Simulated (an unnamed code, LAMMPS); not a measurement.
# Cubic perovskite BaTiO3 (cubic high-temperature phase), bulk modulus B0

Reference value: 162 GPa (measured, temperature not stated, no zero-point or thermal correction, sources range from 162 to 173; as tabulated in Matsushita et al. (2011), arXiv:1104.2769).

```json
[
 {"level (code)": "ionic model vielma2013 (shell model, LAMMPS)", "value (GPa)": "215", "cell (Å³/atom)": "12.66", "difference (%)": "+33"},
 {"level (code)": "LDA (unnamed code)", "value (GPa)": "195", "cell (Å³/atom)": "12.18", "difference (%)": "+20"},
 {"level (code)": "PBE (unnamed code)", "value (GPa)": "163", "cell (Å³/atom)": "12.99", "difference (%)": "+0.6"},
 {"level (code)": "r²SCAN+SOC (unnamed code)", "value (GPa)": "181", "cell (Å³/atom)": "12.74", "difference (%)": "+11.7"},
 {"level (code)": "HSE06 (unnamed code)", "value (GPa)": "186", "cell (Å³/atom)": "12.58", "difference (%)": "+14.8"}
]
```

Leaving aside ionic model vielma2013, which can be fitted to such values or carry a doubt: The reference's temperature isn't stated, so close values are not ranked against it. Off by more than 20 % (a bound picked here): LDA (+20 %).

The measured value isn't corrected to a static lattice, so vibrations enter the comparison. A static lattice is as a rule stiffer than a warm one, by over a tenth in soft solids.  Ionic model vielma2013, LDA, PBE, r²SCAN+SOC, HSE06: the relaxation could not lower the start's symmetry, so the cell can be a saddle point above a distorted one. Each level is taken at its own relaxed cell. Cutoffs and k meshes differ between the levels. The unnamed code's density-functional and Hartree–Fock values are scalar-relativistic unless marked +SOC, with PAW data made under PBE.

Empirical potentials (ionic model vielma2013) are fitted to chosen data, which need not cover the solid at hand: agreement can be built in, and what lay outside the fit can be far off.

Differences are worked out from the printed values.

The unnamed code is an electronic-structure program.
